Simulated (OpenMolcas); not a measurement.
# PN (phosphorus nitride) at HF/ANO-RCC-VTZP (sfX2C)

Aim: the vertical singlet–triplet gap of PN (phosphorus nitride) at HF/ANO-RCC-VTZP (sfX2C), from 2 runs. 

Program for the calculation: OpenMolcas 26.06.

**Experimental background.**

NIST CCCBDB quotes, for the gas: dipole moment 2.75 D.

The runs below are set against these values where they give the same quantity.

## Step 1: The molecule

PN has 2 atoms, charge 0, and is taken as a singlet. As SMILES, `N#P`. Geometry: the measured bond length.

Bond lengths: N1–P2 1.491 Å.

## Step 2: A single-point energy at HF/ANO-RCC-VTZP (sfX2C)

Contents of job.inp:

```
&gateway
  coord
  2
  bohr
  N      0.00000000     0.00000000     0.00000000
  P      0.00000000     0.00000000     2.81732843
  basis=ANO-RCC-VTZP
  group=NoSym
  rx2c

&seward
  expert

&scf
  prorbitals=0
```

Launch:

```console
export MOLCAS_MEM=1860
pymolcas job.inp > job.log
```

The log of the run:

```text
--- Start Module: gateway ---
[...]
--- Stop Module: gateway /rc=_RC_ALL_IS_WELL_ ---
--- Start Module: seward ---
[...]
 ###    WARNING:  EXPERT option is ON!                                       ###
 ###############################################################################
               SEWARD will generate:
[...]
      Basis functions           64
--- Stop Module: seward /rc=_RC_ALL_IS_WELL_ ---
[...]
--- Start Module: scf ---
[...]
       Convergence after  11 Iterations
[...]
::    Total SCF energy                               -396.0278477252
[...]
      Total spin, S                                     0.0000000000
[...]
      Total electronic charge=   22.000000
      Total            charge=   -0.000000
[...]
      Dipole Moment (debye):
      Origin of the operator (angstrom)=    0.0000    0.0000    1.0267
                   X=  1.5383E-13               Y=  1.7943E-14               Z=  3.2230E+00           Total=  3.2230E+00
      Quadrupole Moment (debye*angstrom):
[...]
--- Stop Module: scf /rc=_RC_ALL_IS_WELL_ ---
[...]
```

It took 3.9 s on 1 thread of Arm Neoverse V1, shared host; peak memory 0.41 GiB.

## Step 3: The triplet, same level

Contents of job.input:

```
&GATEWAY
  Coord
  2
  bohr
  N      0.00000000     0.00000000     0.00000000
  P      0.00000000     0.00000000     2.81732843
  Basis
  ANO-RCC-VTZP
  Group
  NoSym
  RX2C

&SEWARD
  Expert

&SCF
  UHF
  Spin
  3
  PrOrbitals
  0
```

Launch:

```console
export MOLCAS_MEM=1860
pymolcas job.input > job.log
```

The log of the run:

```text
--- Start Module: gateway ---
[...]
--- Stop Module: gateway /rc=_RC_ALL_IS_WELL_ ---
--- Start Module: seward ---
[...]
 ###    WARNING:  EXPERT option is ON!                                       ###
 ###############################################################################
               SEWARD will generate:
[...]
      Basis functions           64
--- Stop Module: seward /rc=_RC_ALL_IS_WELL_ ---
[...]
--- Start Module: scf ---
[...]
       Convergence after  27 Iterations
[...]
::    Total SCF energy                               -395.9223846705
[...]
      Total spin, S                                     1.1018462700
[...]
      Total electronic charge=   22.000000
      Total            charge=   -0.000000
[...]
      Dipole Moment (debye):
      Origin of the operator (angstrom)=    0.0000    0.0000    1.0267
                   X=  1.6907E-11               Y=  9.7305E-12               Z=  4.4029E-01           Total=  4.4029E-01
      Quadrupole Moment (debye*angstrom):
[...]
--- Stop Module: scf /rc=_RC_ALL_IS_WELL_ ---
[...]
```

Run time: 5.4 s. Hardware: 1 thread of Arm Neoverse V1, shared host; peak memory 0.41 GiB.

## Step 4: What came out

Level: HF/ANO-RCC-VTZP (sfX2C).

| quantity | value |
| --- | --- |
| singlet: total energy | -396.02785 Eh |
| singlet: dipole moment | 3.22 D |
| singlet: HOMO energy | -12.03 eV |
| singlet: LUMO energy | 1.06 eV |
| singlet: HOMO–LUMO gap | 13.09 eV |
| triplet: total energy | -395.92238 Eh |
| triplet: dipole moment | 0.44 D |
| triplet: HOMO energy (highest over α and β) | -8.25 eV |
| triplet: LUMO energy (lowest over α and β) | -0.47 eV |
| triplet: ⟨S²⟩ | 2.316 |
| vertical energy of the triplet above the singlet | 2.870 eV |

**Reading.** At this shape the triplet lies 2.87 eV (66 kcal/mol) above the singlet. At HF/ANO-RCC-VTZP: The measured dipole moment is 2.75 D (NIST CCCBDB); the computed value is 0.47 D (17 %) too high. ⟨S²⟩ (triplet) is 2.32 where a pure triplet has 2.00: the reference is spin-contaminated.
